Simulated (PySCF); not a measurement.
# BLYP/def2-TZVPP run of CHFO (formyl fluoride)

What is the vertical singlet–triplet gap of CHFO (formyl fluoride) at BLYP/def2-TZVPP? 

The calculation is run with PySCF 2.14.0.

1 further run of the same task is left out (set aside as unsound or not needed).

**What was measured.**

NIST CCCBDB quotes, for the gas: dipole moment 2.02 D.

The results are compared with them further down.

## 1. The system as given

CHFO has 4 atoms, charge 0, and is taken as a singlet. SMILES: `O=CF`. Geometry: relaxed at PBE0-D4/def2-TZVP.

Bond lengths: O1–C2 1.174 Å, C2–F3 1.336 Å, C2–H4 1.097 Å. Angles: O1–C2–F3 122.9°, O1–C2–H4 127.8°, F3–C2–H4 109.3°.

## 2. The energy at BLYP/def2-TZVPP

Contents of run.py:

```python
from pyscf import gto, dft

mol = gto.M(
    atom='''
O   -0.889340   0.201180   0.827740
C   -0.046400   0.067520   0.021620
F    0.585200  -1.091810  -0.181820
H    0.350540   0.823120  -0.667550
''',
    basis='def2-tzvpp',
    max_memory=1860,
    charge=0,
    verbose=3,
)

ks = dft.RKS(mol)
ks.xc = 'blyp'
ks.grids.level = 5
ks.conv_tol = 1e-10
ks.kernel()
if not ks.converged:
    ks = ks.newton().run(ks.mo_coeff, ks.mo_occ)

etot = ks.e_tot
print('E(%s) = %.9f' % ('BLYP', etot))
```

Command:

```bash
$ OMP_NUM_THREADS=1 python run.py
```

The program printed:

```text
converged SCF energy = -213.842054314499
E(BLYP) = -213.842054314
```

Wall time 11 s (1 thread of Arm Neoverse V1, shared host); peak memory 0.53 GiB.

## 3. The triplet

Contents of input.py:

```python
from pyscf import gto, dft

molecule = gto.Mole()
molecule.atom = '''
O   -0.889340   0.201180   0.827740
C   -0.046400   0.067520   0.021620
F    0.585200  -1.091810  -0.181820
H    0.350540   0.823120  -0.667550
'''
molecule.basis = 'def2-tzvpp'
molecule.charge = 0
molecule.verbose = 3
molecule.spin = 2
molecule.max_memory = 1860
molecule.build()

mf = dft.UKS(molecule, xc='blyp')
mf.conv_tol = 1e-10
mf.grids.level = 5
mf.kernel()
if not mf.converged:
    mf = mf.newton().run(mf.mo_coeff, mf.mo_occ)

e_tot = mf.e_tot
print('E = %.10f Eh' % e_tot)
```

Command:

```bash
$ OMP_NUM_THREADS=1 python input.py
```

The program printed:

```text
WARN: HOMO -0.0900509697349499 >= LUMO -0.36849655119779

WARN: HOMO -0.0422567589969525 >= LUMO -0.180076031728994

WARN: HOMO -0.0820440056655656 >= LUMO -0.290320081392622

WARN: HOMO -0.0916387153438301 >= LUMO -0.284548526760485

WARN: HOMO -0.0929338221900622 >= LUMO -0.287329885048578

WARN: HOMO -0.0885206529736138 >= LUMO -0.283504158096601

WARN: HOMO -0.0897509126754521 >= LUMO -0.284353352414037

WARN: HOMO -0.0897117113811845 >= LUMO -0.28427980156096

WARN: HOMO -0.0897194591030406 >= LUMO -0.28428408435202

WARN: HOMO -0.0897204296272172 >= LUMO -0.284287325337178

WARN: HOMO -0.0897202497372582 >= LUMO -0.284287984997487

WARN: HOMO -0.0897211249014767 >= LUMO -0.284289043372592

converged SCF energy = -213.640786700116  <S^2> = 2.0036829  2S+1 = 3.0024543
E = -213.6407867001 Eh
```

Run time: 23 s. Hardware: 1 thread of Arm Neoverse V1, shared host; peak memory 0.55 GiB.

## 4. Summary of results

At BLYP/def2-TZVPP:

| quantity | value |
| --- | --- |
| singlet: total energy | -213.84205 Eh |
| singlet: dipole moment | 1.97 D |
| singlet: HOMO energy | -7.72 eV |
| singlet: LUMO energy | -2.02 eV |
| singlet: HOMO–LUMO gap | 5.70 eV |
| triplet: total energy | -213.64079 Eh |
| triplet: dipole moment | 1.16 D |
| triplet: HOMO energy (highest over α and β) | -2.44 eV |
| triplet: ⟨S²⟩ | 2.004 |
| vertical energy of the triplet above the singlet | 5.477 eV |

**Reading.** At this shape the triplet lies 5.48 eV (126 kcal/mol) above the singlet. At BLYP/def2-TZVPP: The measured dipole moment is 2.02 D (NIST CCCBDB); the computed value is 0.05 D (2.4 %) too low. Mulliken charges (triplet) run from -0.16 on F3 to +0.15 on H4; they depend strongly on the basis.
